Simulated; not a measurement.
MoSe$_{2}$ (P6_3/mmc): measured values beside static-lattice DFT from the program (plane waves, PAW), each functional on its own relaxed cell.

Basis and source of the measured values:
- a, c: room temperature; 300 K; as given in arXiv:1605.07067
- gap: bulk 2H; room temperature; as given in Carlos M. O. Bastos, Rafael Besse, Juarez L. F. Da Silva et al., Physical Review Materials (2019), arXiv:1903.08112

| quantity | measured | r²SCAN+D4 |
|---|---|---|
| a (Å) | 3.289 | ? |
| c (Å) | 12.927 | ? |
| gap (eV) | 1.09 | ? |

What belongs in the gaps?


- a (Å), r²SCAN+D4: 3.308
- c (Å), r²SCAN+D4: 13.168
- gap (eV), r²SCAN+D4: 1.03

Where the basis is not the static lattice, differences also hold thermal and zero-point effects, which the calculations leave out.

The cell was relaxed under the symmetry of its start. Rows with no word on spin ran without spin polarisation. Spin–orbit coupling is left out wherever it is not named.

Potentials: the later of the program's two PAW sets.

The program is a plane-wave DFT code.
